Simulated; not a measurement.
Results of PBEsol (plane waves, PAW) for chalcopyrite CuGaS₂.

Run with plane-wave cutoff 520 eV, 10×10×10 k mesh, Fermi–Dirac smearing 0.01 eV, no spin polarisation, scalar-relativistic PAW data made under PBE.

Properties against volume (c/a stays at 1.986):

Shape and atoms are relaxed at each volume.

| V (Å³/atom) | P (GPa) | direct gap at Γ (eV) |
|---|---|---|
| 17.538 | 3.96 | 1.017 |
| 17.903 | 1.87 | 0.908 |
| 18.268 | 0.00 | 0.804 |
| 18.634 | -1.66 | 0.705 |
| 18.999 | -3.14 | 0.610 |

A straight line through the gaps at Γ against ln V gives a volume deformation potential dE_g(Γ)/d ln V of -5.1 eV: the gap at Γ widens under compression.

Measured, for comparison: band gap 2.5 eV (temperature not stated, not corrected to a static lattice, direct or pseudo-direct at Γ; as tabulated in Ghosh et al. (2024), arXiv:2401.16805).

Spin–orbit coupling is not included.

The program is a quantum-chemistry and plane-wave code.
